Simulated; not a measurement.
# InSe, first-principles data

InSe:
```cif
data_In4Se4
_chemical_formula_sum 'In4 Se4'
_space_group_name_H-M_alt 'P 1'
_space_group_IT_number 1
_cell_length_a 4.04333
_cell_length_b 4.04333
_cell_length_c 17.43291
_cell_angle_alpha 90.000
_cell_angle_beta 90.000
_cell_angle_gamma 120.000
loop_
_space_group_symop_operation_xyz
  'x, y, z'
loop_
_atom_site_label
_atom_site_type_symbol
_atom_site_fract_x
_atom_site_fract_y
_atom_site_fract_z
_atom_site_occupancy
In1 In 0.33333 0.66667 0.33027 1
In2 In 0.66667 0.33333 0.66973 1
In3 In 0.66667 0.33333 0.83027 1
In4 In 0.33333 0.66667 0.16973 1
Se1 Se 0.33333 0.66667 0.59753 1
Se2 Se 0.66667 0.33333 0.40247 1
Se3 Se 0.66667 0.33333 0.09753 1
Se4 Se 0.33333 0.66667 0.90247 1
```

Space group P6_3/mmc (No. 194); conventional cell a = 4.043 Å, b = 4.043 Å, c = 17.433 Å, α = 90.00°, β = 90.00°, γ = 120.00°.

Method: r²SCAN (plane waves, PAW). Geometry: relaxed at this level of theory. Other levels are named where they apply.

**Cell and energy**

```
Property                                                       Value
-----------------------------------------------------  -------------
Volume per atom                                             30.85 Å³
Density                                                   5.22 g/cm³
Formation energy from the elements (no fitted shifts)  -0.68 eV/atom
```

**Electronic structure**

```
Item                                Value
-----------------------  ----------------
Band gap                 0.95 eV (direct)
Valence-band maximum                 at Γ
Conduction-band minimum              at Γ
```

Measured values beside these (the calculation is for a static lattice, so differences also hold thermal and zero-point effects unless the basis says static lattice):

| quantity | measured | r²SCAN | basis and source |
|---|---|---|---|
| gap (eV) | 1.17 | 0.95 (no spin–orbit coupling) | temperature not stated; as given in Sangtae Kim, Miso Lee, Changho Hong et al., Scientific Data (2020), doi:10.1038/s41597-020-00723-8 |

The cell was relaxed with r²SCAN under the symmetry of its start. A crystal of weakly bound layers computed without a dispersion correction: the cell and the soft elastic constants depend strongly on that. The references are the lowest solids computed at this level, not always the standard phases. Spin–orbit coupling is left out wherever it is not named.

Potentials: the earlier of the program's two PAW sets. The files were generated under PBE; for other functionals the program regenerates the frozen cores, and for LDA and PBEsol the local potential too.
